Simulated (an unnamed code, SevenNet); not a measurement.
How well does each level of theory give the c axis length of rutile GeO2?

Reference value: 2.862 Å (measured, room temperature, not corrected to a static lattice; as tabulated in Hiroi (2015), arXiv:1503.02262).

### Question
What do SevenNet-l3i5, LDA, PBE, r²SCAN+rVV10, HSE06 give, and how far is each from the reference?

### Answer

```
level (code)              value (Å)  difference (%)
------------------------  ---------  --------------
SevenNet-l3i5 (SevenNet)      2.908           +1.61
LDA (unnamed code)                  2.865           +0.10
PBE (unnamed code)                  2.905           +1.50
r²SCAN+rVV10 (unnamed code)         2.869           +0.24
HSE06 (unnamed code)                2.862            0.00
```

The reference is not for a static lattice or low temperature, so close values are not ranked against it.

The reference has no zero-point or thermal correction, while the calculations are for a static lattice, so the differences are not the levels' errors alone. A static lattice is as a rule a little smaller than the measured one.  Cutoffs and k meshes differ between the levels. The unnamed code's density-functional and Hartree–Fock values are scalar-relativistic unless marked +SOC, with PAW data made under PBE.

Machine-learned potentials (SevenNet-l3i5) are trained on DFT data, which may include these solids.

Differences are worked out from the printed values.

The unnamed code is a first-principles code.
